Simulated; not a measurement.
hcp Os was calculated with RPBE (PAW).

Settings: plane-wave cutoff 520 eV, 24×24×14 k mesh (along the axes of the cell as run), Fermi–Dirac smearing 0.05 eV, no spin polarisation, scalar-relativistic PAW data made under PBE.

A third-order Birch–Murnaghan fit to the energies gives V0 = 14.422 Å³/atom, B0 = 383 GPa, B′ = 4.8.

```tsv
V (Å³/atom)	P (GPa)
13.845	___
14.133	___
14.422	0.01
14.710	___
14.999	___
```

**Question.** Estimate the withheld pressures from this fit; the answers are the runs' own values.

**Answer.** 
- 13.845, P (GPa): 17.26
- 14.133, P (GPa): 8.14
- 14.710, P (GPa): -7.21
- 14.999, P (GPa): -13.64

The formula P = (3/2) B0 (x^(7/3) − x^(5/3)) [1 + (3/4)(B′ − 4)(x^(2/3) − 1)] with x = V0/V meets the computed pressures within 0.04 GPa when these rounded values are put in.

Shape and atoms are relaxed at each volume.

Measured, for comparison: bulk modulus 425 GPa (zero-point energy and finite temperature contributions removed; as tabulated in doi:10.1021/acs.jctc.3c00612). Computed (rounded) less measured: bulk modulus -10 %.

Note: the bulk modulus comes from volumes at which shape and atoms were relaxed.

Spin–orbit coupling is not included.

Static lattice: no zero-point or thermal effects.

Computing time: very roughly 6 core-minutes.

The program is a code for electronic structure.
